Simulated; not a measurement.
P:
```yaml
crystal:
  lattice:
    - [1.65586, -5.08619, 0.00000]
    - [1.65586, 5.08619, 0.00000]
    - [0.00000, 0.00000, 4.11948]
  atoms:
    - { symbol: P, position: [0.39353, 0.60647, 0.57068] }
    - { symbol: P, position: [0.60647, 0.39353, 0.42932] }
    - { symbol: P, position: [0.89353, 0.10647, 0.92932] }
    - { symbol: P, position: [0.10647, 0.89353, 0.07068] }
```

Relaxed with LDA. Special points in fractions of this cell's reciprocal vectors: Γ (0.000, 0.000, 0.000); Y (-0.500, 0.500, 0.000); C0 (-0.276, 0.724, 0.000); Σ0 (0.276, 0.276, 0.000); Z (0.000, 0.000, 0.500); A0 (0.276, 0.276, 0.500); E0 (-0.276, 0.724, 0.500); T (-0.500, 0.500, 0.500); S (0.000, 0.500, 0.000); R (0.000, 0.500, 0.500).

**Question.** List the band energies nearest the Fermi level at these points for plane-wave PAW LDA.

**Answer.** In eV from the Fermi level; about four levels below and three above (degenerate sets whole), none deeper than 8.9 eV; points with the same levels are listed once.

```tsv
k	below	above
Γ	-4.06 -2.85 -2.63 -1.28	1.08 1.22 1.89
Y	-4.36 -2.12 -1.83 -0.46	0.49 0.71 2.48
C0	-3.61 -3.10 -2.79 -2.02	0.53 0.60 1.27
Z	-3.03 -3.03 -0.75 -0.75	1.51 1.51 2.20 2.20
A0	-4.68 -4.68 -2.12 -2.12	2.06 2.06 4.11 4.11
T	-2.37 -2.37 -1.15 -1.15	1.30 1.30 2.78 2.78
S	-3.14 -3.14 -2.58 -2.58	0.76 0.76 1.10 1.10
R	-5.77 -5.77 -2.07 -2.07	1.56 1.56 4.93 4.93
```

Space group Cmce (black phosphorus). The cell was relaxed with LDA under the symmetry of its start. A crystal of weakly bound layers computed without a dispersion correction: the cell and the soft elastic constants depend strongly on that. The measured gap is 0.35 eV (temperature not stated; as given in arXiv:1807.05623), which this level misses.

Potentials: the earlier of the program's two PAW sets. The files were generated under PBE; for other functionals the program regenerates the frozen cores, and for LDA and PBEsol the local potential too.
